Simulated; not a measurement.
With r²SCAN+D4 in a plane-wave PAW code, WS2 in the hexagonal phase (P6_3/mmc; W on 2c, S on 4f) relaxes to a = 3.172 Å, c = 12.552 Å. W has 6 nearest neighbours from 2.41 Å (trigonal prismatic); S has 3 nearest neighbours from 2.41 Å (trigonal pyramidal). Its formation energy from the elements is -925 meV/atom, with no fitted shifts.

It is gapped at this level: 1.18 eV (indirect). The valence maximum lies at Γ and the conduction minimum on the K–Γ line, 48 % of the way from K (6 equivalent valleys). The screened hybrid HSE06 puts the gap at 1.60 eV. Gap from r²SCAN+D4 with spin–orbit coupling: 1.13 eV. The electron mass is 0.51, 0.53, 0.59 mₑ (principal values). The hole mass is 0.64, 0.64, 0.74 mₑ (principal values).

The bulk modulus is 369 kbar. The relaxed-ion elastic constants in GPa are C11 = 253, C12 = 58.7, C13 = 8.6, C33 = 44.6, C44 = 14.3. The elastic constants imply a Debye temperature near 293 K. Perturbation theory gives ε∞ = 13.2 (xx = yy), 5.31 (zz). Letting the ions move raises it to ε0 = 13.2 (xx = yy), 5.32 (zz). Born charges are W -0.38, S +0.19 e. The phonon dispersion is stable (no imaginary branch). Without the LO–TO term the highest mode at Γ lies at 443 cm⁻¹. Bader charges are W +1.46, S -0.73 e.

Measured, for comparison: gap (eV) 1.35 [bulk 2H; room temperature; as given in Carlos M. O. Bastos, Rafael Besse, Juarez L. F. Da Silva et al., Physical Review Materials (2019), arXiv:1903.08112] against 1.18 (1.13 with spin–orbit coupling); HSE06 1.60; a (Å) 3.153 [room temperature; 300 K; as given in arXiv:1605.07067] against 3.172; c (Å) 12.323 [room temperature; 300 K; as given in arXiv:1605.07067] against 12.552. The calculation is for a static lattice.

The r²SCAN+D4 relaxation kept the symmetry of its start. The run is not spin-polarised. The references are the lowest solids computed at this level, not always the standard phases. Spin–orbit coupling is left out wherever it is not named.

Potentials: the earlier of the program's two PAW sets. The files were generated under PBE; for other functionals the program regenerates the frozen cores, and for LDA and PBEsol the local potential too.
